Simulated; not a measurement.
**CH2O: vertical energies of changing the electron count in Python**

What does it cost to change the electron count of CH2O? The task is vertical energies of changing the electron count, for CH2O. SMILES: C=O.

Program: an electronic-structure code through its Python package. Level of theory: MP2/aug-cc-pVDZ. These are calculated values, not measurements.

**What was measured.**

Formaldehyde is a planar molecule in its electronic ground state, X̃ ¹A₁. The ground-state rotational constants from earlier work, based on microwave frequencies and combination differences, are A″ = 281970.572 ± 0.024 MHz, B″ = 38836.0455 ± 0.0013 MHz and C″ = 34002.2034 ± 0.0012 MHz, as quoted in [1]. A fit to the Doppler-limited ultraviolet 2₀¹4₀³ band of the vapour at 293 K and 50 Pa gives 281970.85 ± 0.27, 38836.53 ± 0.27 and 34002.67 ± 0.16 MHz [1]. The two sets differ by less than 0.5 MHz, though for C″ this is about three times the fit uncertainty; the earlier set is the more precise. All these constants include zero-point motion. Those of the equilibrium structure are higher, by roughly 1 % for A and less for B and C.

The near-ultraviolet absorption leads to the Ã ¹A₂ state, which is pyramidal at equilibrium. Laser absorption at 293 K places the origin of the 2₀¹4₀³ band at 30340.08 cm⁻¹ and that of the 2₀²4₀¹ band at 919120592 ± 48 MHz, where the uncertainty is that of the fit only and the absolute accuracy is about 600 MHz [1]. Both upper levels carry quanta of C=O stretching and out-of-plane bending, so neither origin is a vertical or a 0–0 excitation energy. The upper-state constants A′, B′ and C′ are 246402.8 ± 4.0, 33158.0 ± 1.9 and 30268.8 ± 2.3 MHz for the level 2¹4³, and 259111.6 ± 4.3, 32952.3 ± 3.3 and 29764.4 ± 3.9 MHz for 2²4¹ [1]. Data at the high-wavenumber end were excluded from the 2₀¹4₀³ fit because line positions there were strongly perturbed [1].

Dual-comb spectroscopy of the vapour, at a resolution of 50 GHz, identified individual rovibronic transitions at 873.8, 874.6 and 875.4 THz (each ± 0.1 THz) in the 4₀³ band, and at 884.5 ± 0.2, 885.3 ± 0.2 and 886.2 ± 0.1 THz in the 2₀¹4₀¹ band [2]. These are not band maxima.

Photoionization of the gas, made by pyrolysis of paraformaldehyde, gives an appearance energy of 10.88 ± 0.04 eV for H₂CO⁺, from a linear extrapolation at threshold [3]. The source finds it in excellent agreement with the literature ionization energy [3].

The vibrational frequencies come from molecules in cold solids. In an argon matrix at 11 K, formaldehyde from irradiated methanol ice has its C=O stretch at 1742.1 cm⁻¹ and its CH₂ scissoring mode at 1499.1 cm⁻¹ [5]. Formaldehyde ice at 15 K absorbs near 1727 cm⁻¹ and at 1499 and 1253 cm⁻¹ [4]; the last band is probably the CH₂ rock. Formaldehyde formed from OCS and hydrogen atoms on amorphous water ice at 10 K has bands at 1720 and 1500 cm⁻¹ [6]. The C=O stretch is thus 15 to 22 cm⁻¹ lower in the ices than in argon, presumably through stronger intermolecular interactions, while the scissoring mode hardly moves. For the C=O stretch, the argon value is the closest of these to the free molecule. Harmonic frequencies for both modes lie higher than the observed fundamentals, by roughly 30 cm⁻¹, because of anharmonicity.

Sources

[1] "Spectroscopy of formaldehyde in the 30140-30790cm^-1 range" (2008, arXiv:0804.0207)
[2] "Broadband near-ultraviolet dual comb spectroscopy" (2023, arXiv:2312.07038)
[3] "Experimental Characterization of the Isomer-Selective Generation of the Astrochemically Relevant Hydroxymethylene Radical Cation (HCOH•+/DCOH•+)" (2024, doi:10.1021/acs.jpclett.4c02374)
[4] "H-atom addition and abstraction reactions in mixed CO, H2CO and CH3OH ices: an extended view on complex organic molecule formation" (2016, arXiv:1606.01049)
[5] "VIZSLA -- Versatile Ice Zigzag Sublimation Setup for Laboratory Astrochemistry" (2021, arXiv:2107.00445)
[6] "Successive H-atom addition to solid OCS on compact amorphous solid water" (2021, arXiv:2109.02296)

Compared below:

“Experimental Characterization of the Isomer-Selective Generation of the Astrochemically Relevant Hydroxymethylene Radical Cation (HCOH•+/DCOH•+)”, 2024, pmc:11533223 reports, for the gas of CH2O: ionisation energy 10.88 ± 0.04 eV.

How close the calculation comes is told below.

### 1 The structure

Bond lengths: C1–O2 1.225 Å, C1–H3 1.102 Å, C1–H4 1.102 Å. Angles: O2–C1–H3 122.2°, O2–C1–H4 122.2°, H3–C1–H4 115.5°.

No structure file is read: the coordinates are typed or built in the script.

### 2 The code

File ip_ch2o.py:

```python
import dft as az


def energy_of(molecule, charge=0, unpaired=0):
    calc = (
        molecule.calculation()
        .basis(gaussian="aug-cc-pVDZ")
        .correlation("mp2", electrons="all")
        .scf(lower_state_search="standard")
    )
    if charge:
        calc = calc.charge(charge)
    if unpaired:
        calc = calc.spin("collinear", total=unpaired)
    return calc.run(threads=1, pin="off").report["free_energy_ev"]


def main() -> None:
    mol = (
        az.Crystal.molecule()
        .atom("C", (-0.0121, 0.0022, 0.0))
        .atom("O", (1.1926, -0.2176, -0.0042))
        .atom("H", (-0.7575, -0.809, 0.0012))
        .atom("H", (-0.4229, 1.0245, 0.003))
    )

    parent = energy_of(mol, 0, 0)
    cation = energy_of(mol, 1, 1)
    print(f"E(N)   = {parent:.5f} eV")
    print(f"E(N-1) = {cation:.5f} eV  (1 unpaired)")
    print(f"vertical ionisation energy {cation - parent:.3f} eV")
    anion = energy_of(mol, -1, 1)
    print(f"E(N+1) = {anion:.5f} eV  (1 unpaired)")
    print(f"vertical electron affinity {parent - anion:.3f} eV" + ("" if anion < parent else " (unbound in this basis)"))
    print(f"fundamental gap IP - EA = {cation + anion - 2 * parent:.3f} eV")


if __name__ == "__main__":
    main()
```

### 3 The calls as engine input

The engine receives this input (first run):

```yaml
crystal:
  periodic: [false, false, false]
  atoms:
    - { symbol: C, position_ang: [-0.0121, 0.0022, 0.0] }
    - { symbol: O, position_ang: [1.1926, -0.2176, -0.0042] }
    - { symbol: H, position_ang: [-0.7575, -0.809, 0.0012] }
    - { symbol: H, position_ang: [-0.4229, 1.0245, 0.003] }
basis:
  gaussian:
    orbitals: aug-cc-pVDZ
correlation:
  method: mp2
  electrons: all
scf:
  lower_state_search: standard
```

### 4 Launch

The run is started by

```console
$ python ip_ch2o.py
```

Standard output:

```text
E(N)   = -3108.19260 eV
E(N-1) = -3096.97454 eV  (1 unpaired)
vertical ionisation energy 11.218 eV
E(N+1) = -3107.39547 eV  (1 unpaired)
vertical electron affinity -0.797 eV (unbound in this basis)
fundamental gap IP - EA = 12.015 eV
```

It took 3.9 s on 1 thread of Arm Neoverse V1, shared host; peak memory 0.16 GiB.

### 5 Inputs of later runs

The engine's inputs for the other runs:

Run 2, against run 1:

```diff
@@ -10,0 +11,4 @@
+magnetization:
+  spin_polarized: true
+  initial_magnetization: 1.0
+total_charge: 1.0
```

Run 3, against run 1:

```diff
@@ -10,0 +11,4 @@
+magnetization:
+  spin_polarized: true
+  initial_magnetization: 1.0
+total_charge: -1.0
```

### 6 The engine's runs

The 3 runs, in the order started:

| run | system | unpaired or total moment | energy (eV) | <S²> | iterations in all | CPU time (s) |
| --- | --- | --- | --- | --- | --- | --- |
| 1 | CH2O | not set | -3108.1926 | 0.00 | 12 | 0.38 |
| 2 | CH2O, charge +1 | 1 | -3096.9745 | 0.79 | 19 | 0.64 |
| 3 | CH2O, charge -1 | 1 | -3107.3955 | 0.75 | 95 | 2.3 |

Totals carry meaning only in balanced differences at one level of theory.

### 7 Summary of results

| quantity | value |
| --- | --- |
| vertical ionisation energy | 11.218 eV |
| vertical electron affinity | -0.797 eV |
| runs compared | 3 |

**Reading.** The ionisation energy is a difference of two total energies at the neutral geometry. A measured ionisation energy of CH2O is 10.88 eV (“Experimental Characterization of the Isomer-Selective Generation of the Astrochemically Relevant Hydroxymethylene Radical Cation (HCOH•+/DCOH•+)”, 2024, pmc:11533223); the calculated 11.22 eV misses it by +3.1 %. The calculated value is vertical, at the geometry of the script. The added electron isn't bound in this basis, so the negative affinity reflects the basis as much as the molecule. At this unrelaxed geometry removing an electron costs 11.22 eV and an added one is unbound in this basis (by 0.80 eV). What to keep in mind:
- The geometry is a force-field or estimated start, not a minimum of this method, and the basis set is short of its limit. All parts are taken at fixed geometry, without zero-point energy. At an unrelaxed start these energies can be a whole eV from those at the minimum, and a small affinity can change sign.
- A negative electron affinity means that the anion is unbound here; its size hangs on the basis and tends to about zero as the basis grows, and so does its part in any gap built on it.
